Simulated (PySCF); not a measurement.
**CH2N2: core binding energies at several levels of theory**

Aim: compute the core binding energies of CH2N2 (`N#CN`) at several levels, and see how far they spread and what each costs.

Computed with PySCF 2.14.0, with density-fitted response routines of our own, on a single molecule in the gas phase. Atoms count from 0, in the outputs and in this text.

**The experiment to reproduce.**

From Qian, Crumlin, Prendergast, Phys. Chem. Chem. Phys. 2022, 24, 2243, for the gas: C1s binding energy of C1 293.5 eV.

How close the calculation comes is told below.

### 1 Starting geometry

5 atoms, charge 0, multiplicity 1; geometry from: GFN2-xTB. The atoms were then displaced at random by about 0.01 Å, so the start is not that level's minimum.

Bonds of the start (Å): N0–C1 1.17, C1–N2 1.33, N2–H3 0.99, N2–H4 1.00.

### 2 Geometry optimisation at PBE0-D3(BJ)/def2-SVP

The job: settings as JSON, then the geometry in Å.

```
{"job": {"xc": "PBE0", "basis": "def2-SVP", "d3": "d3bj", "grid": 1, "shake": 0.01, "kind": "geom"}, "charge": 0, "multiplicity": 1}
N      1.916580    -0.030540    -0.036300
C      0.746140    -0.006200     0.018300
N     -0.580320     0.001400     0.156150
H     -1.003610     0.857760    -0.092800
H     -1.045230    -0.856390    -0.083260
```

On the command line:

```sh
> OMP_NUM_THREADS=1 python probes_run.py task.json out
```

This one command runs all jobs of the session in turn.

The log of the run:

```text
step   0  E = -148.50130986  max force = 0.025744
step   1  E = -148.49949260  max force = 0.013063
step   2  E = -148.50193404  max force = 0.009709
step   3  E = -148.50272729  max force = 0.002483
step   4  E = -148.50273498  max force = 0.000664
step   5  E = -148.50273604  max force = 0.000150
optimisation converged
```

Wall time 4 s (1 thread of Intel Xeon Platinum 8488C, shared host); peak memory 0.28 GiB.

Step by step: (the energy doesn't fall at every step)

```tsv
step	energy from step 0 (eV)	largest force component (eV/Å)
0	0.0000	1.3238
1	0.0495	0.6717
2	-0.0170	0.4993
3	-0.0386	0.1277
4	-0.0388	0.0341
5	-0.0388	0.0077
```

Close pairs (by a distance rule), those that changed most:

```tsv
bond	before (Å)	after (Å)	change (Å)
N2–H3	0.987	1.014	+0.027
N0–C1	1.172	1.162	-0.010
N2–H4	1.005	1.014	+0.010
C1–N2	1.334	1.335	+0.001
```

The end geometry stands in the next job.

```tsv
at the end point	value
point group (found at 0.08 Å tolerance)	Cs
rotational constants (GHz, main isotopes)	309.7, 10.191, 9.934
dipole moment (D)	4.61
```

### 3 Core-electron binding energies: SCAN, X2C

The job: settings as JSON, then the geometry in Å.

```
{"job": {"kind": "xps"}, "charge": 0, "multiplicity": 1}
N      1.682947    -0.168874    -0.918679
C      0.693148    -0.069368    -0.318339
N     -0.413823     0.042623     0.419370
H     -0.904234     0.927930     0.351556
H     -1.025052    -0.766855     0.426191
```

Level: delta-SCF UKS SCAN, pcX-2 on the ionised atom, pcseg-1 elsewhere, spin-free X2C.

The log of the run:

```text
ground state, core basis on atom 0 (N), 83 functions
  cycle   1  E = -148.72442475  |g| = 5.20e-01
  cycle   2  E = -148.38124964  |g| = 1.30e+00
  cycle   3  E = -148.78081143  |g| = 1.98e-01
  cycle   4  E = -148.78925277  |g| = 4.34e-02
  cycle   5  E = -148.78949752  |g| = 2.07e-02
  cycle   6  E = -148.78958591  |g| = 7.50e-03
  cycle   7  E = -148.78959834  |g| = 4.34e-04
  E(ground) = -148.79428796 Eh
hole in N 1s of atom 0
  cycle   1  E = -133.21433639  |g| = 1.84e+00
  cycle   2  E = -132.04628945  |g| = 2.28e+00
  cycle   3  E = -133.55296888  |g| = 9.15e-01
  cycle   4  E = -133.84896380  |g| = 3.39e-01
  cycle   5  E = -133.90081455  |g| = 4.75e-02
  cycle   6  E = -133.90158952  |g| = 3.46e-02
  cycle   7  E = -133.90215690  |g| = 1.26e-02
  cycle   8  E = -133.90227884  |g| = 4.63e-03
  cycle   9  E = -133.90233068  |g| = 2.67e-03
  cycle  10  E = -133.90233815  |g| = 4.07e-04
  E(ion) = -133.90744347 Eh   <S^2> = 0.8047   hole on atom = 1.000   binding energy = 405.092 eV
ground state, core basis on atom 1 (C), 83 functions
  cycle   1  E = -148.78137124  |g| = 5.67e-02
  cycle   2  E = -148.78119374  |g| = 3.17e-02
  cycle   3  E = -148.78063203  |g| = 5.89e-02
  cycle   4  E = -148.78142052  |g| = 4.88e-03
  cycle   5  E = -148.78142520  |g| = 7.18e-04
  cycle   6  E = -148.78142598  |g| = 1.61e-04
  E(ground) = -148.78945007 Eh
hole in C 1s of atom 1
  cycle   1  E = -137.47602704  |g| = 1.50e+00
  cycle   2  E = -136.50270824  |g| = 2.02e+00
  cycle   3  E = -137.50137874  |g| = 1.07e+00
  cycle   4  E = -137.91152112  |g| = 4.21e-01
  cycle   5  E = -137.98550330  |g| = 1.94e-01
  cycle   6  E = -138.00356681  |g| = 2.80e-02
  cycle   7  E = -138.00408223  |g| = 9.24e-03
  cycle   8  E = -138.00424342  |g| = 6.08e-03
  cycle   9  E = -138.00437181  |g| = 3.35e-03
  cycle  10  E = -138.00442037  |g| = 9.07e-04
  cycle  11  E = -138.00442137  |g| = 5.02e-04
  cycle  12  E = -138.00442189  |g| = 2.16e-04
  E(ion) = -138.01060316 Eh   <S^2> = 0.8251   hole on atom = 1.000   binding energy = 293.307 eV
ground state, core basis on atom 2 (N), 83 functions
  cycle   1  E = -148.78905946  |g| = 7.65e-02
  cycle   2  E = -148.78832987  |g| = 6.23e-02
  cycle   3  E = -148.78779556  |g| = 7.82e-02
  cycle   4  E = -148.78917161  |g| = 1.33e-02
  cycle   5  E = -148.78920783  |g| = 5.62e-04
  cycle   6  E = -148.78920846  |g| = 1.37e-04
  E(ground) = -148.79400860 Eh
hole in N 1s of atom 2
  cycle   1  E = -133.13375445  |g| = 1.85e+00
  cycle   2  E = -131.95034411  |g| = 2.36e+00
  cycle   3  E = -133.14660145  |g| = 1.18e+00
  cycle   4  E = -133.66791651  |g| = 5.60e-01
  cycle   5  E = -133.80438966  |g| = 8.12e-02
  cycle   6  E = -133.80673573  |g| = 2.04e-02
  cycle   7  E = -133.80693395  |g| = 5.45e-03
  cycle   8  E = -133.80694978  |g| = 1.42e-03
  cycle   9  E = -133.80695144  |g| = 3.62e-04
  E(ion) = -133.81087412 Eh   <S^2> = 0.7637   hole on atom = 1.000   binding energy = 407.712 eV
```

It took 4 s on 1 thread of Intel Xeon Platinum 8488C, shared host; peak memory 0.3 GiB.

The holes in one table. −ε is the ground-state orbital energy:

```tsv
hole	stands for	environment	ΔSCF (eV)	−ε (eV)	⟨S²⟩	measured (eV)
N1s on N0	N0	nitrile nitrogen	405.09	385.6	0.805	–
C1s on C1	C1	nitrile carbon	293.31	275.2	0.825	293.50
N1s on N2	N2	nitrogen bonded to C, 2 H	407.71	387.9	0.764	–
```

Measured: gas; Qian, Crumlin, Prendergast, Phys. Chem. Chem. Phys. 2022, 24, 2243.

### 4 Core-electron binding energies: r2SCAN, X2C

Settings changed since step 3:

```diff
@@ -1,2 +1,2 @@
-{"job": {"kind": "xps"}, "charge": 0, "multiplicity": 1}
+{"job": {"kind": "xps", "xc": "r2SCAN"}, "charge": 0, "multiplicity": 1}
 N      1.682947    -0.168874    -0.918679
```

Method: delta-SCF UKS r2SCAN, pcX-2 on the ionised atom, pcseg-1 elsewhere, spin-free X2C.

The log of the run:

```text
ground state, core basis on atom 0 (N), 83 functions
  cycle   1  E = -148.70465187  |g| = 5.38e-01
  cycle   2  E = -148.28724532  |g| = 1.40e+00
  cycle   3  E = -148.76778300  |g| = 1.80e-01
  cycle   4  E = -148.77469048  |g| = 4.20e-02
  cycle   5  E = -148.77497098  |g| = 1.86e-02
  cycle   6  E = -148.77505256  |g| = 1.70e-03
  cycle   7  E = -148.77505378  |g| = 3.22e-04
  E(ground) = -148.77551401 Eh
hole in N 1s of atom 0
  cycle   1  E = -133.20896731  |g| = 1.84e+00
  cycle   2  E = -131.98825945  |g| = 2.30e+00
  cycle   3  E = -133.53771454  |g| = 9.12e-01
  cycle   4  E = -133.83258554  |g| = 3.51e-01
  cycle   5  E = -133.88720588  |g| = 4.63e-02
  cycle   6  E = -133.88805459  |g| = 2.67e-02
  cycle   7  E = -133.88837851  |g| = 1.16e-02
  cycle   8  E = -133.88845689  |g| = 3.31e-03
  cycle   9  E = -133.88848353  |g| = 1.38e-03
  cycle  10  E = -133.88848515  |g| = 2.10e-04
  E(ion) = -133.88879038 Eh   <S^2> = 0.7904   hole on atom = 1.000   binding energy = 405.088 eV
ground state, core basis on atom 1 (C), 83 functions
  cycle   1  E = -148.76916716  |g| = 7.96e-02
  cycle   2  E = -148.76452859  |g| = 1.54e-01
  cycle   3  E = -148.76937402  |g| = 4.17e-02
  cycle   4  E = -148.76974277  |g| = 1.14e-02
  cycle   5  E = -148.76977286  |g| = 1.13e-03
  cycle   6  E = -148.76977324  |g| = 1.14e-04
  E(ground) = -148.77008724 Eh
hole in C 1s of atom 1
  cycle   1  E = -137.47268113  |g| = 1.50e+00
  cycle   2  E = -136.48494503  |g| = 2.02e+00
  cycle   3  E = -137.48206577  |g| = 1.08e+00
  cycle   4  E = -137.89585628  |g| = 4.33e-01
  cycle   5  E = -137.97481185  |g| = 1.93e-01
  cycle   6  E = -137.99202899  |g| = 2.93e-02
  cycle   7  E = -137.99247876  |g| = 6.96e-03
  cycle   8  E = -137.99255167  |g| = 3.74e-03
  cycle   9  E = -137.99260098  |g| = 1.72e-03
  cycle  10  E = -137.99260739  |g| = 3.23e-04
  E(ion) = -137.99286424 Eh   <S^2> = 0.7961   hole on atom = 1.000   binding energy = 293.263 eV
ground state, core basis on atom 2 (N), 83 functions
  cycle   1  E = -148.77453070  |g| = 8.09e-02
  cycle   2  E = -148.77437022  |g| = 3.66e-02
  cycle   3  E = -148.77422446  |g| = 4.46e-02
  cycle   4  E = -148.77457645  |g| = 1.87e-02
  cycle   5  E = -148.77465352  |g| = 1.05e-03
  cycle   6  E = -148.77465368  |g| = 1.48e-04
  E(ground) = -148.77521938 Eh
hole in N 1s of atom 2
  cycle   1  E = -133.12620292  |g| = 1.85e+00
  cycle   2  E = -131.81346137  |g| = 2.42e+00
  cycle   3  E = -133.08165469  |g| = 1.23e+00
  cycle   4  E = -133.65280671  |g| = 5.62e-01
  cycle   5  E = -133.78875246  |g| = 8.25e-02
  cycle   6  E = -133.79119874  |g| = 2.58e-02
  cycle   7  E = -133.79146630  |g| = 9.07e-03
  cycle   8  E = -133.79150621  |g| = 8.36e-04
  cycle   9  E = -133.79150676  |g| = 2.82e-04
  E(ion) = -133.79195142 Eh   <S^2> = 0.7614   hole on atom = 1.000   binding energy = 407.715 eV
```

Run time: 4 s. Hardware: 1 thread of Intel Xeon Platinum 8488C, shared host; peak memory 0.3 GiB.

The holes in one table. −ε is the ground-state orbital energy:

```tsv
hole	stands for	environment	ΔSCF (eV)	−ε (eV)	⟨S²⟩	measured (eV)
N1s on N0	N0	nitrile nitrogen	405.09	385.1	0.790	–
C1s on C1	C1	nitrile carbon	293.26	274.8	0.796	293.50
N1s on N2	N2	nitrogen bonded to C, 2 H	407.72	387.4	0.761	–
```

Measured: gas; Qian, Crumlin, Prendergast, Phys. Chem. Chem. Phys. 2022, 24, 2243.

### 5 Core holes by ΔSCF: B3LYP, X2C

Settings changed since step 4:

```diff
@@ -1,2 +1,2 @@
-{"job": {"kind": "xps", "xc": "r2SCAN"}, "charge": 0, "multiplicity": 1}
+{"job": {"kind": "xps", "xc": "B3LYP"}, "charge": 0, "multiplicity": 1}
 N      1.682947    -0.168874    -0.918679
```

Method: delta-SCF UKS B3LYP, pcX-2 on the ionised atom, pcseg-1 elsewhere, spin-free X2C.

The log of the run:

```text
ground state, core basis on atom 0 (N), 83 functions
  cycle   1  E = -148.79069019  |g| = 5.52e-01
  cycle   2  E = -148.46311696  |g| = 1.31e+00
  cycle   3  E = -148.86351597  |g| = 1.14e-01
  cycle   4  E = -148.86593956  |g| = 4.45e-02
  cycle   5  E = -148.86632963  |g| = 1.13e-02
  cycle   6  E = -148.86635942  |g| = 1.45e-03
  cycle   7  E = -148.86635970  |g| = 3.04e-04
  E(ground) = -148.86644931 Eh
hole in N 1s of atom 0
  cycle   1  E = -133.29724467  |g| = 1.85e+00
  cycle   2  E = -132.30672537  |g| = 2.24e+00
  cycle   3  E = -133.75920071  |g| = 7.40e-01
  cycle   4  E = -133.93539882  |g| = 3.04e-01
  cycle   5  E = -133.97524890  |g| = 4.44e-02
  cycle   6  E = -133.97585636  |g| = 2.18e-02
  cycle   7  E = -133.97606145  |g| = 5.80e-03
  cycle   8  E = -133.97609643  |g| = 2.12e-03
  cycle   9  E = -133.97611056  |g| = 8.09e-04
  cycle  10  E = -133.97611056  |g| = 1.01e-04
  E(ion) = -133.97619717 Eh   <S^2> = 0.7749   hole on atom = 1.000   binding energy = 405.184 eV
ground state, core basis on atom 1 (C), 83 functions
  cycle   1  E = -148.86011014  |g| = 5.36e-02
  cycle   2  E = -148.85888121  |g| = 8.40e-02
  cycle   3  E = -148.86022578  |g| = 2.65e-02
  cycle   4  E = -148.86037012  |g| = 6.47e-03
  cycle   5  E = -148.86037918  |g| = 8.64e-04
  cycle   6  E = -148.86037907  |g| = 5.14e-05
  E(ground) = -148.86040163 Eh
hole in C 1s of atom 1
  cycle   1  E = -137.55602868  |g| = 1.51e+00
  cycle   2  E = -136.73258909  |g| = 1.95e+00
  cycle   3  E = -137.73662063  |g| = 9.07e-01
  cycle   4  E = -138.01181378  |g| = 3.60e-01
  cycle   5  E = -138.06719928  |g| = 1.28e-01
  cycle   6  E = -138.07442922  |g| = 1.71e-02
  cycle   7  E = -138.07462237  |g| = 4.84e-03
  cycle   8  E = -138.07467319  |g| = 2.64e-03
  cycle   9  E = -138.07470753  |g| = 6.18e-04
  cycle  10  E = -138.07470935  |g| = 1.56e-04
  E(ion) = -138.07473338 Eh   <S^2> = 0.7781   hole on atom = 1.000   binding energy = 293.493 eV
ground state, core basis on atom 2 (N), 83 functions
  cycle   1  E = -148.86631043  |g| = 5.33e-02
  cycle   2  E = -148.86623858  |g| = 2.45e-02
  cycle   3  E = -148.86611189  |g| = 3.42e-02
  cycle   4  E = -148.86634709  |g| = 8.48e-03
  cycle   5  E = -148.86636125  |g| = 2.69e-04
  E(ground) = -148.86652391 Eh
hole in N 1s of atom 2
  cycle   1  E = -133.21964584  |g| = 1.86e+00
  cycle   2  E = -132.45052672  |g| = 2.15e+00
  cycle   3  E = -133.52342432  |g| = 9.14e-01
  cycle   4  E = -133.76593858  |g| = 5.25e-01
  cycle   5  E = -133.88353590  |g| = 5.75e-02
  cycle   6  E = -133.88487084  |g| = 1.31e-02
  cycle   7  E = -133.88495367  |g| = 3.03e-03
  cycle   8  E = -133.88495881  |g| = 4.30e-04
  E(ion) = -133.88509825 Eh   <S^2> = 0.7577   hole on atom = 1.000   binding energy = 407.665 eV
```

Wall time 3.8 s (1 thread of Intel Xeon Platinum 8488C, shared host); peak memory 0.32 GiB.

Binding energies by hole, beside the orbital energy of the ground state; the difference holds orbital relaxation and, for a density functional, its self-interaction error:

```tsv
hole	stands for	environment	ΔSCF (eV)	−ε (eV)	⟨S²⟩	measured (eV)
N1s on N0	N0	nitrile nitrogen	405.18	389.5	0.775	–
C1s on C1	C1	nitrile carbon	293.49	278.7	0.778	293.50
N1s on N2	N2	nitrogen bonded to C, 2 H	407.67	391.6	0.758	–
```

Measured: gas; Qian, Crumlin, Prendergast, Phys. Chem. Chem. Phys. 2022, 24, 2243.

### 6 Core holes by ΔSCF: PBE0, X2C

Settings changed since step 5:

```diff
@@ -1,2 +1,2 @@
-{"job": {"kind": "xps", "xc": "B3LYP"}, "charge": 0, "multiplicity": 1}
+{"job": {"kind": "xps", "xc": "PBE0"}, "charge": 0, "multiplicity": 1}
 N      1.682947    -0.168874    -0.918679
```

With the program's defaults for keys left out, this is: delta-SCF UKS PBE0, pcX-2 on the ionised atom, pcseg-1 elsewhere, spin-free X2C.

The log of the run:

```text
ground state, core basis on atom 0 (N), 83 functions
  cycle   1  E = -148.61876200  |g| = 5.20e-01
  cycle   2  E = -148.36159436  |g| = 1.19e+00
  cycle   3  E = -148.68666201  |g| = 8.17e-02
  cycle   4  E = -148.68785105  |g| = 3.70e-02
  cycle   5  E = -148.68812564  |g| = 8.43e-03
  cycle   6  E = -148.68814221  |g| = 1.58e-03
  cycle   7  E = -148.68814292  |g| = 3.25e-04
  E(ground) = -148.68821616 Eh
hole in N 1s of atom 0
  cycle   1  E = -133.13640513  |g| = 1.85e+00
  cycle   2  E = -132.32656500  |g| = 2.12e+00
  cycle   3  E = -133.62656430  |g| = 6.94e-01
  cycle   4  E = -133.78709149  |g| = 2.63e-01
  cycle   5  E = -133.81677046  |g| = 3.35e-02
  cycle   6  E = -133.81720897  |g| = 1.53e-02
  cycle   7  E = -133.81733079  |g| = 6.16e-03
  cycle   8  E = -133.81738328  |g| = 2.71e-03
  cycle   9  E = -133.81740811  |g| = 7.93e-04
  cycle  10  E = -133.81740849  |g| = 1.12e-04
  E(ion) = -133.81747864 Eh   <S^2> = 0.7836   hole on atom = 1.000   binding energy = 404.653 eV
ground state, core basis on atom 1 (C), 83 functions
  cycle   1  E = -148.68200046  |g| = 6.88e-02
  cycle   2  E = -148.68067681  |g| = 8.80e-02
  cycle   3  E = -148.68201929  |g| = 3.74e-02
  cycle   4  E = -148.68231861  |g| = 5.03e-03
  cycle   5  E = -148.68232472  |g| = 4.79e-04
  E(ground) = -148.68236340 Eh
hole in C 1s of atom 1
  cycle   1  E = -137.40016931  |g| = 1.51e+00
  cycle   2  E = -136.72581737  |g| = 1.84e+00
  cycle   3  E = -137.62752562  |g| = 8.43e-01
  cycle   4  E = -137.86881702  |g| = 3.19e-01
  cycle   5  E = -137.91304076  |g| = 1.07e-01
  cycle   6  E = -137.91812410  |g| = 1.40e-02
  cycle   7  E = -137.91832138  |g| = 5.77e-03
  cycle   8  E = -137.91842018  |g| = 3.41e-03
  cycle   9  E = -137.91848564  |g| = 7.13e-04
  cycle  10  E = -137.91848756  |g| = 2.10e-04
  E(ion) = -137.91852490 Eh   <S^2> = 0.7926   hole on atom = 1.000   binding energy = 292.899 eV
ground state, core basis on atom 2 (N), 83 functions
  cycle   1  E = -148.68826032  |g| = 7.33e-02
  cycle   2  E = -148.68824017  |g| = 2.06e-02
  cycle   3  E = -148.68819094  |g| = 2.56e-02
  cycle   4  E = -148.68831685  |g| = 7.39e-03
  cycle   5  E = -148.68832864  |g| = 6.14e-04
  cycle   6  E = -148.68832810  |g| = 6.34e-05
  E(ground) = -148.68847766 Eh
hole in N 1s of atom 2
  cycle   1  E = -133.05852905  |g| = 1.86e+00
  cycle   2  E = -132.49713978  |g| = 1.99e+00
  cycle   3  E = -133.43822683  |g| = 8.16e-01
  cycle   4  E = -133.62846877  |g| = 4.73e-01
  cycle   5  E = -133.72366730  |g| = 4.75e-02
  cycle   6  E = -133.72459421  |g| = 1.00e-02
  cycle   7  E = -133.72464404  |g| = 2.46e-03
  cycle   8  E = -133.72464772  |g| = 4.92e-04
  E(ion) = -133.72478252 Eh   <S^2> = 0.7594   hole on atom = 1.000   binding energy = 407.183 eV
```

It took 3.6 s on 1 thread of Intel Xeon Platinum 8488C, shared host; peak memory 0.32 GiB.

The holes in one table. −ε is the ground-state orbital energy:

```tsv
hole	stands for	environment	ΔSCF (eV)	−ε (eV)	⟨S²⟩	measured (eV)
N1s on N0	N0	nitrile nitrogen	404.65	391.3	0.784	–
C1s on C1	C1	nitrile carbon	292.90	280.0	0.793	293.50
N1s on N2	N2	nitrogen bonded to C, 2 H	407.18	393.4	0.759	–
```

Measured: gas; Qian, Crumlin, Prendergast, Phys. Chem. Chem. Phys. 2022, 24, 2243.

### 7 Core holes by ΔSCF: PBE, X2C

Settings changed since step 6:

```diff
@@ -1,2 +1,2 @@
-{"job": {"kind": "xps", "xc": "PBE0"}, "charge": 0, "multiplicity": 1}
+{"job": {"kind": "xps", "xc": "PBE"}, "charge": 0, "multiplicity": 1}
 N      1.682947    -0.168874    -0.918679
```

Level: delta-SCF UKS PBE, pcX-2 on the ionised atom, pcseg-1 elsewhere, spin-free X2C.

The log of the run:

```text
ground state, core basis on atom 0 (N), 83 functions
  cycle   1  E = -148.61766258  |g| = 5.51e-01
  cycle   2  E = -148.09245842  |g| = 1.54e+00
  cycle   3  E = -148.67871527  |g| = 2.37e-01
  cycle   4  E = -148.69068942  |g| = 5.42e-02
  cycle   5  E = -148.69110952  |g| = 2.74e-02
  cycle   6  E = -148.69128741  |g| = 3.36e-03
  cycle   7  E = -148.69129099  |g| = 7.59e-04
  cycle   8  E = -148.69129060  |g| = 5.92e-05
  E(ground) = -148.69140136 Eh
hole in N 1s of atom 0
  cycle   1  E = -133.15713098  |g| = 1.86e+00
  cycle   2  E = -131.56551283  |g| = 2.53e+00
  cycle   3  E = -133.42388722  |g| = 9.95e-01
  cycle   4  E = -133.75669276  |g| = 4.22e-01
  cycle   5  E = -133.83476233  |g| = 6.04e-02
  cycle   6  E = -133.83613344  |g| = 3.09e-02
  cycle   7  E = -133.83651286  |g| = 1.49e-02
  cycle   8  E = -133.83660091  |g| = 2.71e-03
  cycle   9  E = -133.83660508  |g| = 5.76e-04
  cycle  10  E = -133.83660594  |g| = 2.29e-04
  E(ion) = -133.83671313 Eh   <S^2> = 0.7721   hole on atom = 1.000   binding energy = 404.217 eV
ground state, core basis on atom 1 (C), 83 functions
  cycle   1  E = -148.68465400  |g| = 8.46e-02
  cycle   2  E = -148.68012066  |g| = 1.52e-01
  cycle   3  E = -148.68414791  |g| = 6.60e-02
  cycle   4  E = -148.68506605  |g| = 1.51e-02
  cycle   5  E = -148.68511958  |g| = 1.95e-03
  cycle   6  E = -148.68511918  |g| = 1.70e-04
  E(ground) = -148.68516859 Eh
hole in C 1s of atom 1
  cycle   1  E = -137.42264875  |g| = 1.52e+00
  cycle   2  E = -136.14098155  |g| = 2.22e+00
  cycle   3  E = -137.33306605  |g| = 1.19e+00
  cycle   4  E = -137.81285464  |g| = 5.06e-01
  cycle   5  E = -137.91246261  |g| = 2.57e-01
  cycle   6  E = -137.94223398  |g| = 4.49e-02
  cycle   7  E = -137.94304659  |g| = 8.24e-03
  cycle   8  E = -137.94307672  |g| = 3.83e-03
  cycle   9  E = -137.94308732  |g| = 6.64e-04
  cycle  10  E = -137.94308768  |g| = 3.87e-04
  E(ion) = -137.94313596 Eh   <S^2> = 0.7726   hole on atom = 1.000   binding energy = 292.306 eV
ground state, core basis on atom 2 (N), 83 functions
  cycle   1  E = -148.69144499  |g| = 9.08e-02
  cycle   2  E = -148.69124191  |g| = 3.50e-02
  cycle   3  E = -148.69017480  |g| = 7.76e-02
  cycle   4  E = -148.69143312  |g| = 1.83e-02
  cycle   5  E = -148.69150323  |g| = 7.69e-04
  cycle   6  E = -148.69150232  |g| = 2.03e-04
  E(ground) = -148.69169442 Eh
hole in N 1s of atom 2
  cycle   1  E = -133.07557551  |g| = 1.87e+00
  cycle   2  E = -131.08331713  |g| = 2.79e+00
  cycle   3  E = -132.77510889  |g| = 1.42e+00
  cycle   4  E = -133.55265026  |g| = 6.60e-01
  cycle   5  E = -133.73842917  |g| = 1.09e-01
  cycle   6  E = -133.74197275  |g| = 4.41e-02
  cycle   7  E = -133.74273502  |g| = 1.60e-02
  cycle   8  E = -133.74285217  |g| = 1.78e-03
  cycle   9  E = -133.74285323  |g| = 6.70e-04
  cycle  10  E = -133.74285361  |g| = 9.29e-05
  E(ion) = -133.74302549 Eh   <S^2> = 0.7578   hole on atom = 1.000   binding energy = 406.774 eV
```

Wall time 2.7 s (1 thread of Intel Xeon Platinum 8488C, shared host); peak memory 0.32 GiB.

Binding energies by hole, beside the orbital energy of the ground state; the difference holds orbital relaxation and, for a density functional, its self-interaction error:

```tsv
hole	stands for	environment	ΔSCF (eV)	−ε (eV)	⟨S²⟩	measured (eV)
N1s on N0	N0	nitrile nitrogen	404.22	380.3	0.772	–
C1s on C1	C1	nitrile carbon	292.31	270.6	0.773	293.50
N1s on N2	N2	nitrogen bonded to C, 2 H	406.77	382.5	0.758	–
```

Measured: gas; Qian, Crumlin, Prendergast, Phys. Chem. Chem. Phys. 2022, 24, 2243.

(Continued in part 2 of 3.)
